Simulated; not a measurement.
**BF+ (quartet): trial inputs and their diagnosis**

3 inputs are run for BF+ (quartet) as typed; the log has to tell whether the result can be used and what must change.

Program: an electronic-structure code, Gaussian basis. Level of theory: the settings change from run to run. These are calculated values, not measurements.

6 further runs of the same task are left out: 1 that didn't finish, 5 set aside as unsound or not needed. Runs told in other sessions of the task aren't counted.

**1. The geometry**

The geometry is a PBE0/def2-TZVP stationary point (not a proven minimum) of the parent state, kept for this charge and spin.

2 atoms, charge 1, spin multiplicity 4.

Atoms are counted from 1 here; the program's logs count them from 0.

Bond lengths: B1–F2 1.212 Å.

Geometry (Å):

```xyz
2
charge 1, multiplicity 4
B     0.00000    0.00000    0.00000
F     0.00000    0.00000    1.21230
```

**2. Attempt 1**

Contents of in.yaml:

```yaml
crystal:
  periodic: [false, false, false]
  atoms:
    - {symbol: B, position_ang: [0.000000, 0.000000, 0.000000]}
    - {symbol: F, position_ang: [0.000000, 0.000000, 2.290883]}
basis:
  gaussian: {orbitals: def2-SVP}
total_charge: 1
magnetization: {spin_polarized: false, initial_magnetization: 3}
hamiltonian: {pseudopotentials: {relativity: none}}
correlation: {method: fic_mrcisd_q_relaxed, electrons: valence, active_space: {window: {electrons: 3, orbitals: 4}, states: [{multiplicity: 4, weights: [1, 0.5, 1]}], root: 0}}
scf: {lower_state_search: full}
```

Command:

```sh
$ dft run in.yaml --threads 1 --pin off --events-out ev --progress --plain --max-ram 2393MiB
```

Log, cut to the lines that bear on the results:

```text
Functional definition: HF
  name "HF"
  cite "Fock, Z. Phys. 61, 126 (1930) doi:10.1007/BF01340294"
  parent pbe
[...]
445 factors; integrals over basis functions are off by at most 1.6e-7 eV
[...]
mean field -3357.63380433 eV, -123.3907664231 hartree, gradient 1.3e-6 eV, S^2 3.750000; 25 other end points of the search recorded, 0 dependent functions left out
reference -3357.63380433 eV, -123.3907664231 hartree; 8, 5 occupied and 20, 23 virtual orbitals, 445 factors
state -3357.61064030 eV, -123.3899151609 hartree
state -3357.52269267 eV, -123.3866831451 hartree
state -3350.42732809 eV, -123.1259333062 hartree
contracted CI cycle   1: correlation 0.00000000 eV, 0.0000000000 hartree, residual 2.51e1 eV
contracted CI cycle   2: correlation -4.28564665 eV, -0.1574946096 hartree, residual 2.37e0 eV
contracted CI cycle   3: correlation -4.36044271 eV, -0.1602433139 hartree, residual 8.41e-1 eV
contracted CI cycle   4: correlation -4.37108734 eV, -0.1606344971 hartree, residual 3.01e-1 eV
contracted CI cycle   5: correlation -4.37295699 eV, -0.1607032052 hartree, residual 1.45e-1 eV
contracted CI cycle   6: correlation -4.37331806 eV, -0.1607164743 hartree, residual 5.93e-2 eV
contracted CI cycle   7: correlation -4.37339397 eV, -0.1607192640 hartree, residual 3.39e-2 eV
contracted CI cycle   8: correlation -4.37342051 eV, -0.1607202393 hartree, residual 2.30e-2 eV
[...]
contracted CI cycle   4: correlation -4.57437668 eV, -0.1681052423 hartree, residual 6.28e-1 eV
contracted CI cycle   5: correlation -4.58555756 eV, -0.1685161322 hartree, residual 4.64e-1 eV
contracted CI cycle   6: correlation -4.59877585 eV, -0.1690018953 hartree, residual 8.61e-1 eV
contracted CI cycle   7: correlation -4.55854051 eV, -0.1675232740 hartree, residual 1.14e0 eV
contracted CI cycle   8: correlation -4.56950061 eV, -0.1679260500 hartree, residual 2.61e-1 eV
contracted CI cycle   9: correlation -4.57046540 eV, -0.1679615056 hartree, residual 9.24e-2 eV
contracted CI cycle  10: correlation -4.57061626 eV, -0.1679670495 hartree, residual 4.57e-2 eV
contracted CI cycle  11: correlation -4.57067047 eV, -0.1679690417 hartree, residual 3.20e-2 eV
contracted CI cycle  12: correlation -4.57069620 eV, -0.1679699873 hartree, residual 2.24e-2 eV
contracted CI cycle  13: correlation -4.57070611 eV, -0.1679703512 hartree, residual 9.51e-3 eV
contracted CI cycle  14: correlation -4.57070763 eV, -0.1679704071 hartree, residual 4.38e-3 eV
contracted CI cycle  15: correlation -4.57070957 eV, -0.1679704787 hartree, residual 1.25e-2 eV
contracted CI cycle  16: correlation -4.57070440 eV, -0.1679702884 hartree, residual 1.01e-2 eV
contracted CI cycle  17: correlation -4.57070551 eV, -0.1679703293 hartree, residual 2.72e-3 eV
contracted CI cycle  18: correlation -4.57070561 eV, -0.1679703329 hartree, residual 8.59e-4 eV
contracted CI cycle  19: correlation -4.57070562 eV, -0.1679703333 hartree, residual 3.46e-4 eV
state -3350.42732809 eV, -123.1259333062 hartree; corrected -3355.28376872 eV, -123.3044042074 hartree
Total energy: -3362.15851906 eV, -123.5570466225 hartree
```

Wall time 2.1 s (1 thread of Arm Neoverse V1, shared host).

Diagnosis: The run converged, which proves nothing about the input. The coordinates are scaled by the bohr-ångström factor. The shortest distance is 2.29 Å, against 1.21 Å in the geometry of step 1. Its energy belongs to another geometry. Cure: restore the coordinates in ångström.

**3. Attempt 2**

Contents of in.yaml:

```yaml
crystal:
  periodic: [false, false, false]
  atoms:
    - {symbol: B, position_ang: [0.000000, 0.000000, 0.000000]}
    - {symbol: F, position_ang: [0.000000, 0.000000, 1.212300]}
basis:
  gaussian: {orbitals: STO-3G}
total_charge: 1
magnetization: {spin_polarized: false, initial_magnetization: 3}
correlation: {method: sc_nevpt2, electrons: outside_noble_gas}
```

Same command.

Log:

```text
Error: this correlation method needs an active space: name one as the reference
```

Wall time 0.03 s (1 thread of Arm Neoverse V1, shared host).

**Diagnosis.** The run was refused. This method needs an active space and has none. To mend it, add an active_space block.

**4. Attempt 3**

Contents of in.yaml:

```yaml
crystal:
  periodic: [false, false, false]
  atoms:
    - {symbol: B, position_ang: [0.300000, 0.000000, 1.262300]}
    - {symbol: F, position_ang: [0.000000, 0.000000, 1.212300]}
basis:
  gaussian: {orbitals: 6-31G}
total_charge: 1
magnetization: {spin_polarized: false, initial_magnetization: 3}
hamiltonian: {xc: hf}
output: {orbitals: {seedname: orbitals}}
```

Same command.

Log:

```text
Functional definition: HF
  name "HF"
  cite "Fock, Z. Phys. 61, 126 (1930) doi:10.1007/BF01340294"
  parent pbe
  exchange = exact_x
  correlation = 0
205 factors; integrals over basis functions are off by at most 5.6e-5 eV
mean field evaluation 1: about -2838.0320 eV, gradient 4.8e1 eV
mean field evaluation 2: about -2838.3653 eV, gradient 4.8e1 eV
mean field evaluation 4: about -2840.9052 eV, gradient 7.4e-1 eV
mean field evaluation 8: about -2840.9084 eV, gradient 1.9e-3 eV
mean field evaluation 16: about -2841.3637 eV, gradient 2.3e0 eV
mean field evaluation 32: about -2841.3893 eV, gradient 9.1e-2 eV
mean field evaluation 64: about -2841.3055 eV, gradient 6.7e0 eV
a density is far from that of the atoms, so the factors are made again for it
221 factors; integrals over basis functions are off by at most 1.0e-5 eV
mean field -2841.36119548 eV, -104.4180979901 hartree, gradient 8.1e-6 eV, S^2 3.750000; 0 other end points of the search recorded, 0 dependent functions left out
reference -2841.36119548 eV, -104.4180979901 hartree; 8, 5 occupied and 10, 13 virtual orbitals, 221 factors
Total energy: -2841.36119548 eV, -104.4180979901 hartree
```

Run time: 0.15 s. Hardware: 1 thread of Arm Neoverse V1, shared host.

**Diagnosis.** The run converged, which proves nothing about the input. One atom lies on top of another. The shortest distance is 0.30 Å, against 1.21 Å in the geometry of step 1. Its energy belongs to another geometry. Cure: restore its position.

**5. Summary**

```csv
attempt,level,ended,cause,time
1,"MRCISD+Q(relaxed)(3,4)/def2-SVP",converged,the coordinates are scaled by the bohr-ångström factor,2.1 s
2,'sc_nevpt2'/STO-3G,refused,this method needs an active space and has none,0.03 s
3,HF (ROHF)/6-31G,converged,one atom lies on top of another,0.15 s
```

2 converged, 1 refused. The input that converges on a wrong geometry or spin is the dangerous one: no error points at it, so geometry and ⟨S²⟩ have to be checked.
